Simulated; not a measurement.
# NaS+ (triplet): one geometry, many settings at distance S1–Na2 = 2.321 Å

What do other methods and options give for NaS+ (triplet) at this geometry, and how long do they take?

The runs use an electronic-structure code, Gaussian basis; the settings change from run to run.

61 further runs of the same task are left out: 46 for a known fault of the program, 12 that didn't finish, 3 set aside as unsound or not needed.

## Step 1: The geometry

The geometry derives from a PBE0/def2-TZVP stationary point (not a proven minimum). One bond is set to the value named and the two fragments are kept rigid.

2 atoms, charge 1, spin multiplicity 3.

Atoms are counted from 1 here; the program's logs count them from 0.

Bond lengths: S1–Na2 2.321 Å.

## Step 2: CCSDT/6-31++G**

Contents of in.yaml:

```yaml
crystal:
  periodic: [false, false, false]
  atoms:
    - {symbol: S, position_ang: [0.000000, 0.000000, 0.000000]}
    - {symbol: Na, position_ang: [0.000000, 0.000000, 2.321000]}
basis:
  gaussian: {orbitals: "6-31++G**"}
total_charge: 1
magnetization: {spin_polarized: false, initial_magnetization: 2}
hamiltonian: {xc: {name: PBE}}
correlation: {method: ccsdt, electrons: outside_noble_gas}
```

On the command line:

```
> dft run in.yaml --threads 1 --pin off --events-out ev --progress --plain --max-ram 2393MiB
```

The log of the run (excerpt; [...] marks lines left out):

```text
Functional definition: PBE
  name "PBE"
  cite "Perdew, Burke & Ernzerhof, Phys. Rev. Lett. 77, 3865 (1996) doi:10.1103/PhysRevLett.77.3865"
  parent pbe
[...]
674 factors; integrals over basis functions are off by at most 1.4e-7 eV
[...]
mean field -15234.69189238 eV, -559.8646005999 hartree, gradient 8.4e-7 eV, S^2 2.000000; 8 other end points of the search recorded, 0 dependent functions left out
[...]
10 core orbitals not correlated: weight in the atoms' cores, before any rotation towards them, 0.999 or more for the frozen orbitals, at most 0.001 for the correlated occupied ones
reference -15214.42812391 eV, -559.1199208440 hartree; 4, 2 occupied and 32, 34 virtual orbitals, 674 factors
second order -2.30754842 eV of doubles, -0.11856615 eV of singles
cycle   1  -2.78652786 eV  change   -3.6e-1 eV  update   3.9e-2
[...]
cycle  15  -2.93655861 eV  change    5.4e-7 eV  update   4.1e-7
Total energy: -15217.36468252 eV, -559.2278373824 hartree
```

Wall time 9.5 s (1 thread of Arm Neoverse V1, shared host).

From the report: correlation -2.9366 eV; T1 0.018; largest double amplitude 0.04. The orbitals are Kohn-Sham ones, so correlation energy and T1 don't compare with those on Hartree-Fock orbitals.

## Step 3: HF/cc-pVDZ

Contents of in.yaml:

```yaml
crystal:
  periodic: [false, false, false]
  atoms:
    - {symbol: S, position_ang: [0.000000, 0.000000, 0.000000]}
    - {symbol: Na, position_ang: [0.000000, 0.000000, 2.321000]}
basis:
  gaussian: {orbitals: cc-pVDZ}
total_charge: 1
magnetization: {spin_polarized: false, initial_magnetization: 2}
hamiltonian: {xc: hf}
output: {orbitals: {seedname: orbitals}}
```

The command is unchanged.

The log of the run:

```text
Functional definition: HF
  name "HF"
  cite "Fock, Z. Phys. 61, 126 (1930) doi:10.1007/BF01340294"
  parent pbe
  exchange = exact_x
  correlation = 0
359 factors; integrals over basis functions are off by at most 2.9e-4 eV
mean field evaluation 1: about -15215.1322 eV, gradient 9.7e0 eV
mean field evaluation 2: about -15215.1569 eV, gradient 9.7e0 eV
mean field evaluation 4: about -15215.4609 eV, gradient 4.1e-1 eV
mean field evaluation 8: about -15215.4613 eV, gradient 5.4e-4 eV
mean field evaluation 16: about -15215.2768 eV, gradient 4.7e-1 eV
mean field evaluation 32: about -15215.1178 eV, gradient 8.1e-1 eV
mean field -15215.46127229 eV, -559.1578883467 hartree, gradient 1.4e-5 eV, S^2 2.000000; 3 other end points of the search recorded, 0 dependent functions left out
reference -15215.46127229 eV, -559.1578883467 hartree; 14, 12 occupied and 22, 24 virtual orbitals, 359 factors
Total energy: -15215.46127229 eV, -559.1578883467 hartree
```

Run time: 0.36 s. Hardware: 1 thread of Arm Neoverse V1, shared host.

## Step 4: CCSDT(Q)/B on ROHF/cc-pVDZ

Contents of in.yaml:

```yaml
crystal:
  periodic: [false, false, false]
  atoms:
    - {symbol: S, position_ang: [0.000000, 0.000000, 0.000000]}
    - {symbol: Na, position_ang: [0.000000, 0.000000, 2.321000]}
basis:
  gaussian: {orbitals: cc-pVDZ, point_charges: [{charge: -0.50, position_ang: [4.510, -0.016, -0.263]}]}
total_charge: 1
magnetization: {spin_polarized: false, initial_magnetization: 2}
hamiltonian: {pseudopotentials: {relativity: scalar}}
correlation: {method: ccsdt_q_b, electrons: outside_noble_gas}
accuracy: high
scf: {lower_state_search: off}
```

The command is unchanged.

The log of the run (excerpt; [...] marks lines left out):

```text
Functional definition: HF
  name "HF"
  cite "Fock, Z. Phys. 61, 126 (1930) doi:10.1007/BF01340294"
  parent pbe
[...]
700 factors; integrals over basis functions are off by at most 3.9e-9 eV
[...]
mean field -15248.26090583 eV, -560.3632526466 hartree, gradient 1.8e-8 eV, S^2 2.000000; 0 other end points of the search recorded, 0 dependent functions left out
10 core orbitals not correlated: weight in the atoms' cores, before any rotation towards them, 0.999 or more for the frozen orbitals, at most 0.001 for the correlated occupied ones
reference -15248.26090583 eV, -560.3632526466 hartree; 4, 2 occupied and 22, 24 virtual orbitals, 700 factors
second order -2.36721611 eV of doubles, -0.07827808 eV of singles
cycle   1  -2.83377195 eV  change   -3.9e-1 eV  update   4.0e-2
[...]
cycle  34  -2.98398674 eV  change  -2.6e-10 eV  update  7.5e-10
perturbative correction -0.00318626 eV, -0.0001170928 hartree
Total energy: -15251.24807882 eV, -560.4730292294 hartree
Relativity: scalar
Checks for a lower state left out: stability, starts, cluster_reference, orbital_swaps, neighbouring_geometries, increment
```

It took 5.5 s on 1 thread of Arm Neoverse V1, shared host.

From the report: correlation -2.9872 eV; T1 0.014; largest double amplitude 0.05.

## Step 5: CCSDT/aug-cc-pVDZ

Contents of in.yaml:

```yaml
crystal:
  periodic: [false, false, false]
  atoms:
    - {symbol: S, position_ang: [0.000000, 0.000000, 0.000000]}
    - {symbol: Na, position_ang: [0.000000, 0.000000, 2.321000]}
basis:
  gaussian: {orbitals: aug-cc-pVDZ}
total_charge: 1
magnetization: {spin_polarized: false, initial_magnetization: 2}
hamiltonian: {xc: {name: r2SCAN}}
correlation: {method: ccsdt, electrons: outside_noble_gas, diis_vectors: 1}
```

Launched as before.

The log of the run (excerpt; [...] marks lines left out):

```text
Functional definition: r2SCAN
  name "r2SCAN"
  cite "Furness, Kaplan, Ning, Perdew & Sun, J. Phys. Chem. Lett. 11, 8208 (2020) doi:10.1021/acs.jpclett.0c02405"
  cite "Furness, Kaplan, Ning, Perdew & Sun, J. Phys. Chem. Lett. 11, 9248 (2020) doi:10.1021/acs.jpclett.0c03077"
  parent r2scan
[...]
910 factors; integrals over basis functions are off by at most 1.4e-7 eV
[...]
mean field -15241.99405117 eV, -560.1329499859 hartree, gradient 6.4e-6 eV, S^2 2.000000; 7 other end points of the search recorded, 0 dependent functions left out
[...]
10 core orbitals not correlated: weight in the atoms' cores, before any rotation towards them, 0.999 or more for the frozen orbitals, at most 0.001 for the correlated occupied ones
reference -15215.48579693 eV, -559.1587896106 hartree; 4, 2 occupied and 40, 42 virtual orbitals, 910 factors
second order -2.49996884 eV of doubles, -0.09732477 eV of singles
cycle   1  -2.99122014 eV  change   -3.9e-1 eV  update   4.3e-2
[...]
cycle  27  -3.16124074 eV  change   -4.3e-8 eV  update   7.1e-7
Total energy: -15218.64703767 eV, -559.2749630648 hartree
```

It took 25 s on 1 thread of Arm Neoverse V1, shared host.

From the report: correlation -3.1612 eV; T1 0.016; largest double amplitude 0.04. The orbitals are Kohn-Sham ones, so correlation energy and T1 don't compare with those on Hartree-Fock orbitals.

## Step 6: CASSCF(4,10)/6-31G*

Contents of in.yaml:

```yaml
crystal:
  periodic: [false, false, false]
  atoms:
    - {symbol: S, position_ang: [0.000000, 0.000000, 0.000000]}
    - {symbol: Na, position_ang: [0.000000, 0.000000, 2.321000]}
basis:
  gaussian: {orbitals: "6-31G*"}
total_charge: 1
magnetization: {spin_polarized: false, initial_magnetization: 2}
correlation: {active_space: {window: {electrons: 4, orbitals: 10}, states: [{multiplicity: 3, weights: [0.5, 1, 1, 1]}]}}
output: {forces: true}
```

The command is unchanged.

The log of the run (excerpt; [...] marks lines left out):

```text
Functional definition: HF
  name "HF"
  cite "Fock, Z. Phys. 61, 126 (1930) doi:10.1007/BF01340294"
  parent pbe
[...]
568 factors; integrals over basis functions are off by at most 1.7e-7 eV
[...]
mean field -15214.60220822 eV, -559.1263183244 hartree, gradient 1.1e-6 eV, S^2 2.000000; 7 other end points of the search recorded, 0 dependent functions left out
reference -15214.60220822 eV, -559.1263183244 hartree; 14, 12 occupied and 24, 26 virtual orbitals, 568 factors
state -15215.52077336 eV, -559.1600749706 hartree
state -15215.19637903 eV, -559.1481536990 hartree
state -15215.05185326 eV, -559.1428424747 hartree
state -15208.14063360 eV, -558.8888598367 hartree
[...]
Total energy: -15213.18550073 eV, -559.0742552845 hartree
Atom 0 at     0.000000     0.000000     0.000000 Å, force     0.000000    -0.000000    -2.760963 eV/Å
Atom 1 at     0.000000     0.000000     2.321000 Å, force    -0.000000     0.000000     2.760963 eV/Å
Dipole moment:     0.000000    -0.000000     0.522295 e Å
```

Wall time 29 s (1 thread of Arm Neoverse V1, shared host).

From the report: 2,025 determinants; active occupations (of the averaged states) 1.27, 1.27, 1.13, 0.29, 0.01, 0.01, 0.01, 0.01, 0.01, 0.00.

## Step 7: All runs side by side

Where basis and cores are those of an earlier FCI/cc-pVDZ run (-15218.4495 eV), and the state is the same kind, the miss against it is given.

| level | correlated | functions | energy (eV) | from FCI (meV) | time |
| --- | --- | --- | --- | --- | --- |
| CCSDT/6-31++G** (on PBE orbitals) | outside noble gas | 46 | -15217.3647 |  | 9.5 s |
| HF/cc-pVDZ |  | 36 | -15215.4613 | 2988.2 | 0.36 s |
| CCSDT(Q)/B on ROHF/cc-pVDZ (beside a point charge, relativity set) | outside noble gas | 36 | -15251.2481 |  | 5.5 s |
| CCSDT/aug-cc-pVDZ (on r2SCAN orbitals) | outside noble gas | 54 | -15218.6470 |  | 25 s |
| CASSCF(4,10)/6-31G* (mean of several states) |  | 38 | -15213.1855 |  | 29 s |

## Step 8: Outcome

| quantity | value |
| --- | --- |
| runs | 5 |
| quickest | HF/cc-pVDZ, 0.36 s |
| slowest | CASSCF(4,10)/6-31G* (mean of several states), 29 s |

**Reading.** Total energies in different bases, with other cores or another treatment of relativity can't be set against each other. CASSCF(4,10)/6-31G* (mean of several states) took 79 times as long as HF/cc-pVDZ; the jobs differ in more than the method. Hartree-Fock, CASSCF and CASCI lack dynamic correlation by design.
